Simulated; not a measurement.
Q: LiBr (rock salt, Fm-3m) is relaxed with PBEsol in a plane-wave PAW code. What lattice parameters of the conventional cell result?

A: a = 5.411 Å.

Q: Is it a metal or does it have a gap at this level?

A: A gap of 4.98 eV.

Measured, for comparison: gap (eV) 7.60 [temperature not stated; as given in arXiv:2211.14644] against 4.98; a (Å) 5.459 [0 K or low temperature; as given in Klaus Doll, Hermann Stoll, Physical review. B, Condensed matter (1998), arXiv:cond-mat/9801031] against 5.411. The calculation is for a static lattice.

Symmetry was held in the PBEsol relaxation. Scalar-relativistic: spin–orbit coupling is off unless named, which matters more the heavier the elements.

Potentials: the later of the program's two PAW sets.
